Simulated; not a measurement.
# AlH3 (triplet): correlated methods under varied settings at distance Al1–H3 = 1.481 Å

Aim: run AlH3 (triplet) at one geometry under a spread of methods and options, and see what each costs and gives.

Program: an electronic-structure code, Gaussian basis. Level of theory: the settings change from run to run. These are calculated values, not measurements.

14 further runs of the same task are left out: 1 for a mislabelled method, 8 that didn't finish, 5 set aside as unsound or not needed.

**1. The system**

The geometry derives from a PBE0/def2-TZVP stationary point (not a proven minimum). One bond is set to the value named and the two fragments are kept rigid.

4 atoms, charge 0, spin multiplicity 3.

Atoms are counted from 1 here; the program's logs count them from 0.

Bond lengths: Al1–H2 1.590 Å, Al1–H3 1.481 Å, Al1–H4 1.843 Å, H3–H4 0.837 Å. Angles: H2–Al1–H3 101.8°, H2–Al1–H4 101.8°, H3–Al1–H4 26.4°, Al1–H3–H4 101.7°, Al1–H4–H3 51.9°.

**2. MP2 on ROHF/STO-3G**

in.yaml reads:

```yaml
crystal:
  periodic: [false, false, false]
  atoms:
    - {symbol: Al, position_ang: [0.002775, 0.071879, -0.084072]}
    - {symbol: H, position_ang: [0.002775, -1.374943, -0.742421]}
    - {symbol: H, position_ang: [0.340822, -0.236865, 1.324389]}
    - {symbol: H, position_ang: [-0.417875, -0.312307, 1.668552]}
basis:
  gaussian: {orbitals: STO-3G}
magnetization: {spin_polarized: false, initial_magnetization: 2}
correlation: {method: mp2, electrons: outside_noble_gas}
output: {forces: true}
```

Command:

```console
$ dft run in.yaml --threads 1 --pin off --events-out ev --progress --plain --max-ram 2393MiB
```

The log of the run:

```text
Functional definition: HF
  name "HF"
  cite "Fock, Z. Phys. 61, 126 (1930) doi:10.1007/BF01340294"
  parent pbe
  exchange = exact_x
  correlation = 0
130 factors; integrals over basis functions are off by at most 2.5e-5 eV
mean field evaluation 1: about -6542.9373 eV, gradient 6.3e0 eV
mean field evaluation 2: about -6542.9547 eV, gradient 6.2e0 eV
mean field evaluation 4: about -6543.7039 eV, gradient 6.7e-1 eV
mean field evaluation 8: about -6543.7144 eV, gradient 3.1e-3 eV
mean field -6543.71438290 eV, -240.4770680828 hartree, gradient 2.8e-6 eV, S^2 2.000000; 0 other end points of the search recorded, 0 dependent functions left out
mean field evaluation 16: about -6543.7368 eV, gradient 2.6e-1 eV
5 core orbitals not correlated: weight in the atoms' cores, before any rotation towards them, 1.000 or more for the frozen orbitals, at most 0.000 for the correlated occupied ones
reference -6543.71438290 eV, -240.4770680828 hartree; 4, 2 occupied and 3, 5 virtual orbitals, 130 factors
second order -0.80082637 eV of doubles, -0.00904598 eV of singles
the calculation of the forces begins
Total energy: -6544.52425526 eV, -240.5068303430 hartree
Atom 0 at     0.002775     0.071879    -0.084072 Å, force    -0.895474    -0.880555    -3.451530 eV/Å
Atom 1 at     0.002775    -1.374943    -0.742421 Å, force    -0.042825     1.535186     0.798890 eV/Å
Atom 2 at     0.340822    -0.236865     1.324389 Å, force     2.233239    -0.534353     2.662345 eV/Å
Atom 3 at    -0.417875    -0.312307     1.668552 Å, force    -1.294940    -0.120278    -0.009706 eV/Å
Dipole moment:    -0.010794     0.352085     0.200139 e Å
```

Run time: 0.71 s. Hardware: 1 thread of Arm Neoverse V2, shared host.

**3. BCCD(T) on ROHF/cc-pVDZ**

in.yaml: that of step 2 with these lines changed.

```diff
@@ -8,5 +8,5 @@
 basis:
-  gaussian: {orbitals: STO-3G}
+  gaussian: {orbitals: cc-pVDZ}
 magnetization: {spin_polarized: false, initial_magnetization: 2}
-correlation: {method: mp2, electrons: outside_noble_gas}
-output: {forces: true}
+correlation: {method: bccd_t, electrons: all}
+scf: {lower_state_search: off}
```

Same command.

The log of the run, shortened:

```text
Functional definition: HF
  name "HF"
  cite "Fock, Z. Phys. 61, 126 (1930) doi:10.1007/BF01340294"
  parent pbe
[...]
310 factors; integrals over basis functions are off by at most 9.4e-4 eV
[...]
mean field -6626.37745593 eV, -243.5148799856 hartree, gradient 5.8e-6 eV, S^2 2.000000; 0 other end points of the search recorded, 0 dependent functions left out
reference -6626.37745593 eV, -243.5148799856 hartree; 9, 7 occupied and 24, 26 virtual orbitals, 310 factors
second order -2.06444425 eV of doubles, -0.02110199 eV of singles
cycle   1  -2.51044439 eV  change   -4.2e-1 eV  update   5.2e-2
[...]
cycle   9  -2.67828983 eV  change    1.7e-5 eV  update   1.5e-5
perturbative correction -0.04988087 eV, -0.0018330880 hartree
Total energy: -6629.10562663 eV, -243.6151384095 hartree
Checks for a lower state left out: stability, starts, cluster_reference, orbital_swaps, neighbouring_geometries, increment
```

Run time: 0.63 s. Hardware: 1 thread of Arm Neoverse V2, shared host.

From the report: correlation -2.7282 eV; largest double amplitude 0.03.

**4. CCSD(T) on UHF/6-31++G****

in.yaml: that of step 3 with these lines changed.

```diff
@@ -8,5 +8,5 @@
 basis:
-  gaussian: {orbitals: cc-pVDZ}
-magnetization: {spin_polarized: false, initial_magnetization: 2}
-correlation: {method: bccd_t, electrons: all}
-scf: {lower_state_search: off}
+  gaussian: {orbitals: "6-31++G**"}
+magnetization: {spin_polarized: true, initial_magnetization: 2}
+correlation: {method: ccsd_t, electrons: valence}
+output: {forces: true}
```

Launched as before.

The log of the run, shortened:

```text
Functional definition: HF
  name "HF"
  cite "Fock, Z. Phys. 61, 126 (1930) doi:10.1007/BF01340294"
  parent pbe
[...]
352 factors; integrals over basis functions are off by at most 1.2e-3 eV
[...]
mean field -6626.06048599 eV, -243.5032315552 hartree, gradient 2.8e-6 eV, S^2 2.003502; 1 other end points of the search recorded, 0 dependent functions left out
determinant -6626.06048599 eV, -243.5032315552 hartree, with singles and doubles -6628.44186195 eV, -243.5907455073 hartree
determinant -6622.80110004 eV, -243.3834513306 hartree, with singles and doubles -6625.20296065 eV, -243.4717180801 hartree
5 core orbitals not correlated: weight in the atoms' cores, before any rotation towards them, 1.000 or more for the frozen orbitals, at most 0.000 for the correlated occupied ones
reference -6626.06048599 eV, -243.5032315552 hartree; 4, 2 occupied and 32, 34 virtual orbitals, 352 factors
second order -1.84297433 eV of doubles, -0.00000000 eV of singles
cycle   1  -2.35730482 eV  change   -1.6e-1 eV  update   1.6e-2
[...]
cycle  10  -2.36862864 eV  change   -8.9e-7 eV  update   1.7e-6
perturbative correction -0.04049194 eV, -0.0014880514 hartree
[...]
Total energy: -6628.46960658 eV, -243.5917651036 hartree
Atom 0 at     0.002775     0.071879    -0.084072 Å, force    -1.016312     0.468924    -2.997709 eV/Å
Atom 1 at     0.002775    -1.374943    -0.742421 Å, force    -0.025453     0.114527    -0.019271 eV/Å
Atom 2 at     0.340822    -0.236865     1.324389 Å, force     1.001372    -0.702902     3.647089 eV/Å
Atom 3 at    -0.417875    -0.312307     1.668552 Å, force     0.040393     0.119451    -0.630110 eV/Å
Dipole moment:     0.050122     0.120645     0.221830 e Å
```

It took 2 s on 1 thread of Arm Neoverse V2, shared host.

From the report: ⟨S²⟩ of the determinant 2.004 (pure triplet: 2.00); correlation -2.4091 eV; T1 0.015; largest double amplitude 0.03.

**5. CCSD(T) on UHF/cc-pVDZ**

in.yaml: that of step 4 with these lines changed.

```diff
@@ -8,5 +8,5 @@
 basis:
-  gaussian: {orbitals: "6-31++G**"}
+  gaussian: {orbitals: cc-pVDZ}
 magnetization: {spin_polarized: true, initial_magnetization: 2}
-correlation: {method: ccsd_t, electrons: valence}
-output: {forces: true}
+correlation: {method: ccsd_t, electrons: all}
+accuracy: high
```

Launched as before.

The log of the run, shortened:

```text
Functional definition: HF
  name "HF"
  cite "Fock, Z. Phys. 61, 126 (1930) doi:10.1007/BF01340294"
  parent pbe
[...]
694 factors; integrals over basis functions are off by at most 3.8e-9 eV
[...]
mean field -6626.41162328 eV, -243.5161356123 hartree, gradient 7.2e-8 eV, S^2 2.004118; 0 other end points of the search recorded, 0 dependent functions left out
reference -6626.41162328 eV, -243.5161356123 hartree; 9, 7 occupied and 24, 26 virtual orbitals, 694 factors
second order -2.05267274 eV of doubles, -0.00000000 eV of singles
cycle   1  -2.46893719 eV  change   -4.2e-1 eV  update   5.1e-2
[...]
cycle  21  -2.64581501 eV  change   5.3e-10 eV  update  8.7e-10
perturbative correction -0.04819012 eV, -0.0017709541 hartree
Total energy: -6629.10562840 eV, -243.6151384745 hartree
```

Run time: 1.4 s. Hardware: 1 thread of Arm Neoverse V2, shared host.

From the report: ⟨S²⟩ of the determinant 2.004 (pure triplet: 2.00); correlation -2.6940 eV; T1 0.009; largest double amplitude 0.03.

**6. CISD/aug-cc-pVDZ**

in.yaml: that of step 5 with these lines changed.

```diff
@@ -8,5 +8,5 @@
 basis:
-  gaussian: {orbitals: cc-pVDZ}
-magnetization: {spin_polarized: true, initial_magnetization: 2}
-correlation: {method: ccsd_t, electrons: all}
-accuracy: high
+  gaussian: {orbitals: aug-cc-pVDZ}
+magnetization: {spin_polarized: false, initial_magnetization: 2}
+hamiltonian: {pseudopotentials: {relativity: none}}
+correlation: {active_space: {ras: {orbitals: [7, 2, 45], electrons: 16, max_holes: 2, max_particles: 2}, fixed_orbitals: true}}
```

Same command.

The log of the run:

```text
Functional definition: HF
  name "HF"
  cite "Fock, Z. Phys. 61, 126 (1930) doi:10.1007/BF01340294"
  parent pbe
  exchange = exact_x
  correlation = 0
524 factors; integrals over basis functions are off by at most 4.9e-4 eV
mean field evaluation 1: about -6625.4000 eV, gradient 8.7e0 eV
mean field evaluation 2: about -6625.4006 eV, gradient 8.7e0 eV
mean field evaluation 4: about -6626.4037 eV, gradient 7.5e-1 eV
mean field evaluation 8: about -6626.4176 eV, gradient 3.9e-3 eV
mean field -6626.41756306 eV, -243.5163538954 hartree, gradient 4.1e-6 eV, S^2 2.000000; 0 other end points of the search recorded, 0 dependent functions left out
reference -6626.41756306 eV, -243.5163538954 hartree; 9, 7 occupied and 45, 47 virtual orbitals, 524 factors
state -6629.18807059 eV, -243.6181681690 hartree
Total energy: -6629.18807059 eV, -243.6181681690 hartree
```

Wall time 15 s (1 thread of Arm Neoverse V2, shared host); peak memory 0.25 GiB.

From the report: 847,746 determinants.

**7. All runs side by side**

```tsv
level	correlated	functions	energy (eV)	time
MP2 on ROHF/STO-3G	outside noble gas	12	-6544.5243	0.71 s
BCCD(T) on ROHF/cc-pVDZ	all	33	-6629.1056	0.63 s
CCSD(T) on UHF/6-31++G**	valence	41	-6628.4696	2 s
CCSD(T) on UHF/cc-pVDZ	all	33	-6629.1056	1.4 s
CISD/aug-cc-pVDZ	all	54	-6629.1881	15 s
```

**8. Outcome**

| quantity | value |
| --- | --- |
| runs | 5 |
| quickest | BCCD(T) on ROHF/cc-pVDZ, 0.63 s |
| slowest | CISD/aug-cc-pVDZ, 15 s |

Total energies in different bases, with other cores or another treatment of relativity can't be set against each other. CISD/aug-cc-pVDZ took 24 times as long as BCCD(T) on ROHF/cc-pVDZ; the jobs differ in more than the method.
